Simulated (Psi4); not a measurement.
# HSE06/aug-cc-pVDZ run of CH2ClF (chlorofluoromethane)

Aim: the vertical electron affinity of CH2ClF (chlorofluoromethane) at HSE06/aug-cc-pVDZ, from 2 runs. The job is set up through a Python script.

The results are computed with Psi4 1.11.

1 further run of the same task is left out (set aside as unsound or not needed).

**Measured values to compare with.**

From NIST CCCBDB, for the gas: dipole moment 1.82 D.

The runs below are set against these values where they give the same quantity.

## Step 1: The system as given

The species is CH2ClF (5 atoms), meant as a singlet with charge 0. SMILES: `FCCl`. The shape is that of a PBE0-D4/def2-TZVP optimisation.

Bond lengths: F1–C2 1.355 Å, C2–Cl3 1.766 Å, C2–H4 1.089 Å, C2–H5 1.089 Å. Angles: F1–C2–Cl3 110.5°, F1–C2–H4 109.3°, F1–C2–H5 109.3°, Cl3–C2–H4 107.8°, Cl3–C2–H5 107.8°, H4–C2–H5 112.3°.

## Step 2: A single-point energy at HSE06/aug-cc-pVDZ

job.py reads:

```python
import psi4

psi4.set_memory('2200 MB')
psi4.set_num_threads(1)
psi4.core.set_output_file('run.log', False)

m = psi4.geometry("""
0 1
F
C 1 1.354563
Cl 2 1.766415 1 110.48425
H 2 1.089325 1 109.25586 3 -118.39153
H 2 1.089323 4 112.30057 1 121.38929
symmetry c1
""")

options = {'basis': 'aug-cc-pVDZ', 'reference': 'rks', 'puream': True, 'e_convergence': 1e-09, 'd_convergence': 1e-08, 'scf_type': 'pk', 'dft_radial_points': 99, 'dft_spherical_points': 590}
psi4.set_options(options)

E, wfn = psi4.energy("HSE06", molecule=m, return_wfn=True)
print(f'HSE06 energy: {E:.10f} Eh')
```

Started as:

```console
$ python job.py
```

run.log:

```text
[...]
  Running in c1 symmetry.
[...]
  Nuclear repulsion =  101.669878363896174
[...]
  Multiplicity = 1
[...]
  Nalpha       = 17
  Nbeta        = 17
[...]
    Number of basis functions: 91
[...]
   @RKS iter   1:  -599.02413881058055   -1.77781e-01   4.37420e-03 DIIS/ADIIS
[...]
   @RKS iter  11:  -599.10381031899635   -8.52651e-12   2.09864e-09 DIIS
[...]
    Orbital Energies [Eh]
    ---------------------
    Doubly Occupied:
       1A   -101.718844     2A    -24.802101     3A    -10.365589
       4A     -9.528405     5A     -7.261097     6A     -7.251802
       7A     -7.251189     8A     -1.261288     9A     -0.881526
      10A     -0.698250    11A     -0.541485    12A     -0.538731
      13A     -0.502868    14A     -0.394839    15A     -0.386407
      16A     -0.329497    17A     -0.311767
[...]
  @RKS Final Energy:  -599.10381031899635
   => Energetics <=
    Nuclear Repulsion Energy =            101.6698783638961743
    One-Electron Energy =               -1029.0065752951816194
    Two-Electron Energy =                 362.4927187723689599
    DFT Exchange-Correlation Energy =     -34.2598321600799025
    Empirical Dispersion Energy =           0.0000000000000000
    VV10 Nonlocal Energy =                  0.0000000000000000
    Total Energy =                       -599.1038103189964659
[...]
 Multipole Moments:
 ------------------------------------------------------------------------------------
     Multipole            Electronic (a.u.)      Nuclear  (a.u.)        Total (a.u.)
 ------------------------------------------------------------------------------------
 L = 1.  Multiply by 2.5417464519 to convert [e a0] to [Debye]
 Dipole X            :          0.0000050           -0.0000052           -0.0000002
 Dipole Y            :         -1.8451399            2.4451299            0.5999900
 Dipole Z            :         -0.9920785            1.3863250            0.3942464
 Magnitude           :                                                    0.7179263
[...]
```

On the terminal:

```text
HSE06 energy: -599.1038103190 Eh
```

Run time: 18 s. Hardware: 1 thread of Intel Xeon 6975P-C (Granite Rapids), shared host; peak memory 1.2 GiB.

## Step 3: The doublet anion: energy and forces at UHSE06/aug-cc-pVDZ

run.py reads:

```python
import psi4

psi4.set_memory(2200000000)
psi4.set_num_threads(1)
psi4.set_output_file('output.dat', False)

geom = psi4.geometry("""
-1 2
F     -1.83388472     1.05922929     1.44847507
C      0.15790551     0.16879034     0.10973640
Cl    -0.79929746    -2.32982444    -1.88606006
H      1.57249780    -0.57183113     1.40894200
H      0.90275996     1.67367374    -1.08107452
units au
symmetry c1
no_reorient
no_com
""")

options = {'reference': 'uks', 'puream': True, 'e_convergence': 1e-09, 'd_convergence': 1e-08, 'scf_type': 'pk', 'dft_radial_points': 99, 'dft_spherical_points': 590, 'maxiter': 100}
psi4.set_options(options)

e_tot, wfn = psi4.gradient("hse06/aug-cc-pVDZ", return_wfn=True)
psi4.oeprop(wfn, "MAYER_INDICES", "MULLIKEN_CHARGES", "LOWDIN_CHARGES")
print('gradient / Eh bohr^-1')
print(e_tot.np.round(6))
print(f'energy = {wfn.energy():.10f} Eh')
for k, v in sorted(psi4.core.scalar_variables().items()):
    print(f'{k:45s} {v:18.10f}')
```

Started as:

```console
$ python run.py
```

output.dat, cut to the lines that bear on the results:

```text
[...]
  Running in c1 symmetry.
[...]
  Nuclear repulsion =  101.669889247299864
[...]
  Multiplicity = 2
[...]
  Nalpha       = 18
  Nbeta        = 17
[...]
    Number of basis functions: 91
[...]
   @UKS iter   1:  -598.76428774432986    8.20707e-02   7.05495e-03 ADIIS/DIIS
[...]
   @UKS iter  14:  -599.08382914447702    6.59384e-12   3.79109e-09 DIIS
[...]
   @S^2 Observed:                7.500642048E-01
[...]
  @UKS Final Energy:  -599.08382914447702
   => Energetics <=
    Nuclear Repulsion Energy =            101.6698892472998637
    One-Electron Energy =               -1033.6226139792497634
    Two-Electron Energy =                 367.2116448699910052
    DFT Exchange-Correlation Energy =     -34.3427492825181417
    Empirical Dispersion Energy =           0.0000000000000000
    VV10 Nonlocal Energy =                  0.0000000000000000
    Total Energy =                       -599.0838291444771357
[...]
 Multipole Moments:
 ------------------------------------------------------------------------------------
     Multipole            Electronic (a.u.)      Nuclear  (a.u.)        Total (a.u.)
 ------------------------------------------------------------------------------------
 L = 1.  Multiply by 2.5417464519 to convert [e a0] to [Debye]
 Dipole X            :         24.8382076          -26.6703285           -1.8321209
 Dipole Y            :         27.0250034          -27.9593672           -0.9343638
 Dipole Z            :         17.6906421          -18.0404595           -0.3498174
 Magnitude           :                                                    2.0861627
[...]
  -Total Gradient:
     Atom            X                  Y                   Z
    ------   -----------------  -----------------  -----------------
       1        0.011190202329    -0.002403612583    -0.005176992697
       2       -0.008742785421    -0.003935398015    -0.001199574184
       3        0.005141344773     0.008558900773     0.006335739951
       4       -0.004804146142     0.002264070044    -0.003713563321
       5       -0.002793632256    -0.004477976447     0.003762211475
[...]
  Mulliken Charges: (a.u.)
   Center  Symbol    Alpha    Beta     Spin     Total
       1     F     4.78559  4.68727  0.09832 -0.47285
       2     C     0.65541  2.67287 -2.01747  2.67172
       3    CL     8.75302  8.57013  0.18289 -0.32314
       4     H     1.90299  0.53487  1.36812 -1.43786
[...]
```

Standard output:

```text
gradient / Eh bohr^-1
[[ 0.01119  -0.002404 -0.005177]
 [-0.008743 -0.003935 -0.0012  ]
 [ 0.005141  0.008559  0.006336]
 [-0.004804  0.002264 -0.003714]
 [-0.002794 -0.004478  0.003762]]
energy = -599.0838291445 Eh
CURRENT ENERGY                                   -599.0838291445
CURRENT REFERENCE ENERGY                         -599.0838291445
DD SOLVATION ENERGY                                 0.0000000000
DFT FUNCTIONAL TOTAL ENERGY                      -599.0838291445
DFT TOTAL ENERGY                                 -599.0838291445
DFT VV10 ENERGY                                     0.0000000000
DFT XC ENERGY                                     -34.3427492825
GRID ELECTRONS ALPHA                               18.0001123449
GRID ELECTRONS BETA                                16.9999999359
GRID ELECTRONS TOTAL                               35.0001122808
NUCLEAR REPULSION ENERGY                          101.6698892473
ONE-ELECTRON ENERGY                             -1033.6226139792
PCM POLARIZATION ENERGY                             0.0000000000
PE ENERGY                                           0.0000000000
SCF ITERATION ENERGY                             -599.0838291445
SCF ITERATIONS                                     14.0000000000
SCF TOTAL ENERGY                                 -599.0838291445
TWO-ELECTRON ENERGY                               367.2116448700
XC GRID RADIAL POINTS                              99.0000000000
XC GRID SPHERICAL POINTS                          590.0000000000
XC GRID TOTAL POINTS                           282714.0000000000
```

Run time: 40 s. Hardware: 1 thread of Intel Xeon 6975P-C (Granite Rapids), shared host; peak memory 1.2 GiB.

## Step 4: Outcome

Level: HSE06/aug-cc-pVDZ.

```
                                         quantity          value
                     singlet CH2ClF: total energy  -599.10381 Eh
                    singlet CH2ClF: dipole moment         1.82 D
                      singlet CH2ClF: HOMO energy       -8.48 eV
                      singlet CH2ClF: LUMO energy       -0.42 eV
                    singlet CH2ClF: HOMO–LUMO gap        8.07 eV
                      doublet anion: total energy  -599.08383 Eh
doublet anion: HOMO energy (highest over α and β)        1.81 eV
 doublet anion: LUMO energy (lowest over α and β)        2.39 eV
                              doublet anion: ⟨S²⟩          0.750
          doublet anion: largest force on an atom     0.646 eV/Å
vertical electron affinity (to the doublet anion)      -0.544 eV
```

In words: The anion lies 0.54 eV (52.5 kJ/mol) above the neutral: the electron isn't bound at this level, and such a value depends on the basis. At HSE06/aug-cc-pVDZ: The measured dipole moment is 1.82 D (NIST CCCBDB); the computed value is within 0.01 D. The HOMO (doublet anion) lies at positive energy, 1.81 eV; only total energies tell whether the electron is bound.
